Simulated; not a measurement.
# B₃H+ (doublet): correlated methods under varied settings

Aim: run B₃H+ (doublet) at one geometry under a spread of methods and options, and see what each costs and gives.

Program: an electronic-structure code, Gaussian basis. Level of theory: the settings change from run to run. These are calculated values, not measurements.

25 further runs of the same task are left out: 9 that didn't finish, 16 set aside as unsound or not needed.

## Step 1: The system

The geometry is a PBE0/def2-TZVP stationary point (not a proven minimum) of the parent state, kept for this charge and spin.

4 atoms, charge 1, spin multiplicity 2.

Atoms are counted from 1 here; the program's logs count them from 0.

Bond lengths: B1–B2 1.556 Å, B1–B3 1.548 Å, B2–B3 1.853 Å, B2–H4 1.183 Å. Angles: B2–B1–B3 73.3°, B1–B2–B3 53.2°, B1–B2–H4 169.4°, B3–B2–H4 137.4°, B1–B3–B2 53.5°.

## Step 2: CCSD(T)/cc-pVDZ

in.yaml reads:

```yaml
crystal:
  periodic: [false, false, false]
  atoms:
    - {symbol: B, position_ang: [0.000000, -0.796508, -0.346642]}
    - {symbol: B, position_ang: [0.000000, 0.061998, 0.950518]}
    - {symbol: B, position_ang: [0.000000, 0.685766, -0.794078]}
    - {symbol: H, position_ang: [0.000000, 0.522819, 2.040076]}
basis:
  gaussian: {orbitals: cc-pVDZ}
total_charge: 1
magnetization: {spin_polarized: false, initial_magnetization: 1}
hamiltonian: {xc: {name: PBE}}
correlation: {method: ccsd_t, electrons: all}
```

On the command line:

```bash
$ dft run in.yaml --threads 1 --pin off --events-out ev --progress --plain --max-ram 2393MiB
```

Standard output (excerpt; [...] marks lines left out):

```text
Functional definition: PBE
  name "PBE"
  cite "Perdew, Burke & Ernzerhof, Phys. Rev. Lett. 77, 3865 (1996) doi:10.1103/PhysRevLett.77.3865"
  parent pbe
[...]
441 factors; integrals over basis functions are off by at most 8.9e-4 eV
[...]
mean field -2025.70754005 eV, -74.4433790228 hartree, gradient 1.4e-6 eV, S^2 0.750000; 10 other end points of the search recorded, 0 dependent functions left out
[...]
unrestricted determinant -2016.26952938 eV, -74.0965385281 hartree, S^2 1.5326
reference -2015.13856374 eV, -74.0549763076 hartree; 8, 7 occupied and 39, 40 virtual orbitals, 441 factors
second order -6.29194395 eV of doubles, -0.43597319 eV of singles
cycle   1  -6.57464629 eV  change    1.5e-1 eV  update   1.1e-1
[...]
cycle  14  -7.00974927 eV  change    6.0e-6 eV  update   1.4e-5
perturbative correction -0.50709852 eV, -0.0186355268 hartree
Total energy: -2022.65541153 eV, -74.3312153687 hartree
```

It took 5.5 s on 1 thread of Arm Neoverse V2, shared host.

From the report: correlation -7.5168 eV; T1 0.018; largest double amplitude 0.12. The orbitals are Kohn-Sham ones, so correlation energy and T1 don't compare with those on Hartree-Fock orbitals.

## Step 3: CCSDT(Q)/B on ROHF/6-31G

Changes to in.yaml since step 2:

```diff
@@ -8,6 +8,7 @@
 basis:
-  gaussian: {orbitals: cc-pVDZ}
+  gaussian: {orbitals: 6-31G, fitting: {mean_field: def2-universal-jkfit}}
 total_charge: 1
 magnetization: {spin_polarized: false, initial_magnetization: 1}
-hamiltonian: {xc: {name: PBE}}
-correlation: {method: ccsd_t, electrons: all}
+correlation: {method: ccsdt_q_b, electrons: outside_noble_gas}
+scf: {lower_state_search: off}
+output: {forces: true}
```

Launched as before.

Standard output (excerpt; [...] marks lines left out):

```text
Functional definition: HF
  name "HF"
  cite "Fock, Z. Phys. 61, 126 (1930) doi:10.1007/BF01340294"
  parent pbe
[...]
243 factors; integrals over basis functions are off by at most 3.6e-2 eV
[...]
mean field -2014.72741304 eV, -74.0398667979 hartree, gradient 2.0e-6 eV, S^2 0.750000; 0 other end points of the search recorded, 0 dependent functions left out
3 core orbitals not correlated: weight in the atoms' cores, before any rotation towards them, 1.000 or more for the frozen orbitals, at most 0.000 for the correlated occupied ones
reference -2014.72741304 eV, -74.0398667979 hartree; 5, 4 occupied and 21, 22 virtual orbitals, 243 factors
second order -4.08497158 eV of doubles, -0.01783435 eV of singles
cycle   1  -4.44144714 eV  change   -3.4e-1 eV  update   1.2e-1
[...]
cycle  25  -5.30089365 eV  change   -9.2e-8 eV  update   3.8e-7
perturbative correction -0.02695656 eV, -0.0009906354 hartree
[...]
Total energy: -2020.05526325 eV, -74.2356616820 hartree
Atom 0 at     0.000000    -0.796508    -0.346642 Å, force     0.000000    -3.189189    -2.434901 eV/Å
Atom 1 at     0.000000     0.061998     0.950518 Å, force    -0.000000     2.570196     2.246565 eV/Å
Atom 2 at     0.000000     0.685766    -0.794078 Å, force     0.000000     0.932978    -0.061686 eV/Å
Atom 3 at     0.000000     0.522819     2.040076 Å, force    -0.000000    -0.313984     0.250022 eV/Å
Dipole moment:    -0.000000     0.142965    -0.048434 e Å
Checks for a lower state left out: starts, cluster_reference, orbital_swaps, neighbouring_geometries, increment
```

Wall time 33 s (1 thread of Arm Neoverse V2, shared host); peak memory 0.42 GiB.

From the report: correlation -5.3279 eV; T1 0.051; largest double amplitude 0.15.

## Step 4: CCSD(T) on UHF/6-31++G**

in.yaml reads:

```yaml
crystal:
  periodic: [false, false, false]
  atoms:
    - {symbol: B, position_ang: [0.000000, -0.796508, -0.346642]}
    - {symbol: B, position_ang: [0.000000, 0.061998, 0.950518]}
    - {symbol: B, position_ang: [0.000000, 0.685766, -0.794078]}
    - {symbol: H, position_ang: [0.000000, 0.522819, 2.040076]}
basis:
  gaussian: {orbitals: "6-31++G**"}
total_charge: 1
magnetization: {spin_polarized: true, initial_magnetization: 1}
hamiltonian: {pseudopotentials: {relativity: none}}
correlation: {method: ccsd_t, electrons: valence}
accuracy: high
scf: {lower_state_search: full}
```

The command is unchanged.

Standard output (excerpt; [...] marks lines left out):

```text
Functional definition: HF
  name "HF"
  cite "Fock, Z. Phys. 61, 126 (1930) doi:10.1007/BF01340294"
  parent pbe
[...]
1236 factors; integrals over basis functions are off by at most 3.2e-9 eV
[...]
mean field -2016.27437555 eV, -74.0967166215 hartree, gradient 1.8e-8 eV, S^2 1.587616; 42 other end points of the search recorded, 0 dependent functions left out
determinant -2016.27437555 eV, -74.0967166215 hartree, with singles and doubles -2022.05798732 eV, -74.3092604338 hartree
determinant -2016.18623371 eV, -74.0934774688 hartree, with singles and doubles -2022.06062464 eV, -74.3093573536 hartree
determinant -2015.65766571 eV, -74.0740529529 hartree, with singles and doubles -2022.19143600 eV, -74.3141645824 hartree
determinant -2015.52219200 eV, -74.0690743861 hartree, with singles and doubles -2021.08569613 eV, -74.2735293915 hartree
[...]
determinant -2016.27437555 eV, -74.0967166215 hartree, with singles and doubles -2022.14947171 eV, -74.3126224232 hartree
determinant -2016.18623371 eV, -74.0934774688 hartree, with singles and doubles -2022.14318676 eV, -74.3123914555 hartree
determinant -2015.65766571 eV, -74.0740529529 hartree, with singles and doubles -2022.19318231 eV, -74.3142287583 hartree
[...]
3 core orbitals not correlated: weight in the atoms' cores, before any rotation towards them, 1.000 or more for the frozen orbitals, at most 0.000 for the correlated occupied ones
reference -2015.65766571 eV, -74.0740529530 hartree; 5, 4 occupied and 55, 56 virtual orbitals, 1236 factors
second order -5.15952647 eV of doubles, -0.00000000 eV of singles
cycle   1  -6.53552863 eV  change   -1.2e-5 eV  update   1.2e-5
[...]
cycle  26  -6.53550233 eV  change  -1.9e-10 eV  update  1.1e-10
perturbative correction -0.45351287 eV, -0.0166662904 hartree
Total energy: -2022.64668091 eV, -74.3308945241 hartree
```

It took 37 s on 1 thread of Arm Neoverse V2, shared host; peak memory 0.37 GiB.

From the report: ⟨S²⟩ of the determinant 1.263 (pure doublet: 0.75); correlation -6.9890 eV; T1 0.099; largest double amplitude 0.12. The determinant is far from a pure spin state, so its energy mixes those of several spin states (harmless only where they are near-degenerate, as at dissociation).

## Step 5: The runs in one table

| level | correlated | functions | energy (eV) | time |
| --- | --- | --- | --- | --- |
| CCSD(T)/cc-pVDZ (on PBE orbitals) | all | 47 | -2022.6554 | 5.5 s |
| CCSDT(Q)/B on ROHF/6-31G | outside noble gas | 29 | -2020.0553 | 33 s |
| CCSD(T) on UHF/6-31++G** | valence | 63 | -2022.6467 | 37 s |

## Step 6: What came out

| quantity | value |
| --- | --- |
| runs | 3 |
| quickest | CCSD(T)/cc-pVDZ (on PBE orbitals), 5.5 s |
| slowest | CCSD(T) on UHF/6-31++G**, 37 s |

In words: Total energies in different bases, with other cores or another treatment of relativity can't be set against each other. CCSD(T) on UHF/6-31++G** took 7 times as long as CCSD(T)/cc-pVDZ (on PBE orbitals); the jobs differ in more than the method.
